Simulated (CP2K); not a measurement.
**U-revPBE-D3(BJ)/TZV2P-MOLOPT-PBE-GTH (core potential) run of NO (nitric oxide)**

Aim: the energy change on altering one bond length of NO (nitric oxide) at U-revPBE-D3(BJ)/TZV2P-MOLOPT-PBE-GTH (core potential), from 2 runs. 

The calculation is run with CP2K 2026.2.

**Measured values to compare with.**

From NIST CCCBDB, for the gas: dipole moment 0.15 D.

The results are compared with them further down.

## (1) The structure to begin with

The species is NO (2 atoms), meant as a doublet with charge 0. As SMILES, `[N]=O`. The shape is that of a PBE0-D4/def2-TZVP optimisation.

Bond lengths: N1–O2 1.140 Å.

## (2) The energy at U-revPBE-D3(BJ)/TZV2P-MOLOPT-PBE-GTH (core potential)

Input file qs.inp:

```
&FORCE_EVAL
   METHOD QS
   &DFT
      BASIS_SET_FILE_NAME BASIS_MOLOPT_UZH
      POTENTIAL_FILE_NAME POTENTIAL_UZH
      CHARGE 0
      MULTIPLICITY 2
      SPIN_POLARIZED T
      &QS
         METHOD GPW
         EPS_DEFAULT 1.0E-10
      &END QS
      &MGRID
         CUTOFF 400
         REL_CUTOFF 50
         NGRIDS 4
      &END MGRID
      &POISSON
         PERIODIC NONE
         POISSON_SOLVER MULTIPOLE
      &END POISSON
      &SCF
         SCF_GUESS ATOMIC
         EPS_SCF 1.0E-06
         MAX_SCF 50
         &OT ON
            MINIMIZER DIIS
            PRECONDITIONER FULL_ALL
         &END OT
         &OUTER_SCF
            EPS_SCF 1.0E-06
            MAX_SCF 8
         &END OUTER_SCF
      &END SCF
      ! functional
      &XC
         &XC_FUNCTIONAL
            &PBE
               PARAMETRIZATION REVPBE
            &END PBE
         &END XC_FUNCTIONAL
         &VDW_POTENTIAL
            POTENTIAL_TYPE PAIR_POTENTIAL
            &PAIR_POTENTIAL
               TYPE DFTD3(BJ)
               PARAMETER_FILE_NAME dftd3.dat
               REFERENCE_FUNCTIONAL revPBE
               R_CUTOFF 15
            &END PAIR_POTENTIAL
         &END VDW_POTENTIAL
      &END XC
      &PRINT
         &MOMENTS
            PERIODIC F
            REFERENCE COM
            MAX_MOMENT 1
         &END MOMENTS
         &MO_CUBES
            NLUMO 3
            NHOMO -1
            WRITE_CUBE F
         &END MO_CUBES
         &HIRSHFELD OFF
         &END HIRSHFELD
      &END PRINT
   &END DFT
   ! structure
   &SUBSYS
      ! box in angstrom
      &CELL
         ABC [angstrom] 8 7.4 7.5
         PERIODIC NONE
      &END CELL
      &COORD
         N      3.516380     3.877030     3.506010
         O      4.483620     3.522970     3.993990
      &END COORD
      &KIND N
         BASIS_SET TZV2P-MOLOPT-PBE-GTH-q5
         POTENTIAL GTH-PBE-q5
      &END KIND
      &KIND O
         BASIS_SET TZV2P-MOLOPT-PBE-GTH-q6
         POTENTIAL GTH-PBE-q6
      &END KIND
   &END SUBSYS
&END FORCE_EVAL

&GLOBAL
   PROJECT qs
   RUN_TYPE ENERGY
   PRINT_LEVEL MEDIUM
&END GLOBAL
```

Run with:

```bash
$ OMP_NUM_THREADS=1 cp2k.psmp -i qs.inp -o qs.out
```

The program printed:

```text
CP2K| version string:                                       CP2K version 2026.2
[...]
 GLOBAL| Method name                                                        CP2K
[...]
 GLOBAL| Run type                                                         ENERGY
[...]
 DFT| Spin unrestricted (spin-polarized) Kohn-Sham calculation               UKS
 DFT| Multiplicity                                                             2
[...]
 DFT| Charge                                                                   0
[...]
 FUNCTIONAL| PBE:
[...]
 QS| Method:                                                                 GPW
[...]
 QS| Density cutoff [a.u.]:                                                200.0
[...]
 QS| Relative density cutoff [a.u.]:                                        25.0
[...]
                             - Atoms:                                          2
[...]
                             - Spherical basis functions:                     58
[...]
 Number of electrons:                                                          6
[...]
     1 OT DIIS     0.15E+00    0.6     0.19311588       -23.0591011777 -2.31E+01
[...]
    19 OT DIIS     0.15E+00    0.7     0.00000057       -25.9143628026  1.02E-09
  *** SCF run converged in    19 steps ***
[...]
  Overlap energy of the core charge distribution:               0.00000012447396
  Self energy of the core charge distribution:                -66.38917898016358
  Core Hamiltonian energy:                                     18.91299636313541
  Hartree energy:                                              27.48971685388602
  Exchange-correlation energy:                                 -5.92694732118398
  Dispersion energy:                                           -0.00094984277823
  Total energy:                                               -25.91436280263041
[...]
                     Mulliken Population Analysis
 #  Atom  Element  Kind  Atomic population (alpha,beta) Net charge  Spin moment
       1     N        1         2.794205     2.098530     0.107265     0.695674
       2     O        2         3.205795     2.901470    -0.107265     0.304326
 # Total charge and spin        6.000000     5.000000     0.000000     1.000000
[...]
  Dipole moment [Debye]
    X=  0.1890048E+00 Y= -0.6956090E-01 Z=  0.9547142E-01  Total=      0.2228818
[...]
 WARNING : did not converge in ot_eigensolver
 number of iterations          299  exceeded maximum
 current gradient / target gradient   2.2246266157410037E-003  /    1.0000000000000001E-005
[...]
 WARNING : did not converge in ot_eigensolver
 number of iterations          299  exceeded maximum
 current gradient / target gradient   5.0989080210415310E-004  /    1.0000000000000001E-005
[...]
 HOMO - LUMO gap [eV] :    7.541831
 ENERGY| Total FORCE_EVAL ( QS ) energy [hartree]            -25.914362802630407
[...]
```

Wall time 50 s (1 thread of Arm Neoverse V2, shared host); peak memory 0.54 GiB.

## (3) The distorted shape at the same level

Input file molecule.xyz:

```xyz
2

N     -1.257450     0.460292    -0.634393
O      0.483620    -0.177030     0.243990
```

Input file job.inp:

```
&FORCE_EVAL
    METHOD QUICKSTEP
    &DFT
        BASIS_SET_FILE_NAME BASIS_MOLOPT_UZH
        POTENTIAL_FILE_NAME POTENTIAL_UZH
        MULTIPLICITY 2
        UKS T
        # Quickstep
        &QS
            METHOD GPW
            EPS_DEFAULT 1.0E-10
        &END QS
        # real-space grids
        &MGRID
            CUTOFF 400
            REL_CUTOFF 50
            NGRIDS 4
        &END MGRID
        # isolated system
        &POISSON
            PERIODIC NONE
            POISSON_SOLVER MULTIPOLE
        &END POISSON
        &SCF
            SCF_GUESS ATOMIC
            EPS_SCF 1.0E-06
            MAX_SCF 50
            &OT
                MINIMIZER DIIS
                PRECONDITIONER FULL_ALL
            &END OT
            &OUTER_SCF
                EPS_SCF 1.0E-06
                MAX_SCF 5
            &END OUTER_SCF
        &END SCF
        # exchange and correlation
        &XC
            &XC_FUNCTIONAL
                &PBE
                    PARAMETRIZATION REVPBE
                &END PBE
            &END XC_FUNCTIONAL
            &VDW_POTENTIAL
                POTENTIAL_TYPE PAIR_POTENTIAL
                &PAIR_POTENTIAL
                    TYPE DFTD3(BJ)
                    PARAMETER_FILE_NAME dftd3.dat
                    REFERENCE_FUNCTIONAL revPBE
                    R_CUTOFF 15
                &END PAIR_POTENTIAL
            &END VDW_POTENTIAL
        &END XC
        # extra output
        &PRINT
            &MOMENTS
                PERIODIC F
                REFERENCE COM
                MAX_MOMENT 1
            &END MOMENTS
            &MO_CUBES
                NLUMO 3
                NHOMO -1
                WRITE_CUBE F
            &END MO_CUBES
            &HIRSHFELD OFF
            &END HIRSHFELD
        &END PRINT
    &END DFT
    &SUBSYS
        &CELL
            ABC 8.7 7.6 7.9
            PERIODIC NONE
        &END CELL
        &TOPOLOGY
            COORD_FILE_NAME molecule.xyz
            COORD_FILE_FORMAT XYZ
            &CENTER_COORDINATES
            &END CENTER_COORDINATES
        &END TOPOLOGY
        &KIND N
            BASIS_SET TZV2P-MOLOPT-PBE-GTH-q5
            POTENTIAL GTH-PBE-q5
        &END KIND
        &KIND O
            BASIS_SET TZV2P-MOLOPT-PBE-GTH-q6
            POTENTIAL GTH-PBE-q6
        &END KIND
    &END SUBSYS
&END FORCE_EVAL

&GLOBAL
    PROJECT_NAME job
    RUN_TYPE ENERGY
    PRINT_LEVEL MEDIUM
&END GLOBAL
```

Run with:

```bash
$ OMP_NUM_THREADS=1 cp2k.psmp -i job.inp -o job.out
```

The program printed:

```text
CP2K| version string:                                       CP2K version 2026.2
[...]
 GLOBAL| Method name                                                        CP2K
[...]
 GLOBAL| Run type                                                         ENERGY
[...]
 DFT| Spin unrestricted (spin-polarized) Kohn-Sham calculation               UKS
 DFT| Multiplicity                                                             2
[...]
 DFT| Charge                                                                   0
[...]
 FUNCTIONAL| PBE:
[...]
 QS| Method:                                                                 GPW
[...]
 QS| Density cutoff [a.u.]:                                                200.0
[...]
 QS| Relative density cutoff [a.u.]:                                        25.0
[...]
                             - Atoms:                                          2
[...]
                             - Spherical basis functions:                     58
[...]
 Number of electrons:                                                          6
[...]
     1 OT DIIS     0.15E+00    0.7     0.25225519       -23.9031011000 -2.39E+01
[...]
    39 OT DIIS     0.15E+00    0.8     0.00000089       -25.6842249635 -2.83E-08
  *** SCF run converged in    39 steps ***
[...]
  Overlap energy of the core charge distribution:               0.00000000000000
  Self energy of the core charge distribution:                -66.38917898016358
  Core Hamiltonian energy:                                     18.19986476973706
  Hartree energy:                                              28.20263797910545
  Exchange-correlation energy:                                 -5.69649178481519
  Dispersion energy:                                           -0.00105694737242
  Total energy:                                               -25.68422496350868
[...]
                     Mulliken Population Analysis
 #  Atom  Element  Kind  Atomic population (alpha,beta) Net charge  Spin moment
       1     N        1         2.157902     2.727984     0.114115    -0.570082
       2     O        2         3.842098     2.272016    -0.114115     1.570082
 # Total charge and spin        6.000000     5.000000     0.000000     1.000000
[...]
  Dipole moment [Debye]
    X= -0.6597792E+00 Y=  0.2427065E+00 Z= -0.3345954E+00  Total=      0.7785687
[...]
 WARNING : did not converge in ot_eigensolver
 number of iterations          299  exceeded maximum
 current gradient / target gradient   1.0905964718944409E-003  /    1.0000000000000001E-005
[...]
 HOMO - LUMO gap [eV] :    1.766584
 ENERGY| Total FORCE_EVAL ( QS ) energy [hartree]            -25.684224963508676
[...]
```

It took 70 s on 1 thread of Arm Neoverse V2, shared host; peak memory 0.6 GiB.

## (4) What came out

Level: U-revPBE-D3(BJ)/TZV2P-MOLOPT-PBE-GTH (core potential).

| quantity | value |
| --- | --- |
| first shape: total energy | -25.91436 Eh |
| first shape: dipole moment | 0.22 D |
| first shape: HOMO energy (highest over α and β) | -4.43 eV |
| first shape: LUMO energy (lowest over α and β) | -3.95 eV |
| first shape: dispersion energy | -2.49 kJ/mol |
| first shape: ⟨S²⟩ | 0.753 |
| distorted shape: total energy | -25.68422 Eh |
| distorted shape: dipole moment | 0.78 D |
| distorted shape: HOMO energy (highest over α and β) | -7.49 eV |
| distorted shape: LUMO energy (lowest over α and β) | -5.72 eV |
| distorted shape: dispersion energy | -2.78 kJ/mol |
| distorted shape: ⟨S²⟩ | 1.948 |
| energy change with the N1–O2 bond stretched from 1.140 to 2.052 Å | 6.262 eV |

With the N1–O2 bond stretched from 1.140 to 2.052 Å the energy rises by 6.26 eV (144 kcal/mol). The first shape isn't relaxed at this level, so the change isn't measured from a minimum. Experiment gives 0.15 D for the dipole moment (NIST CCCBDB), so the computed value is 0.07 D (49 %) too high. ⟨S²⟩ (distorted shape) is 1.95 where a pure doublet has 0.75: the reference is spin-contaminated.
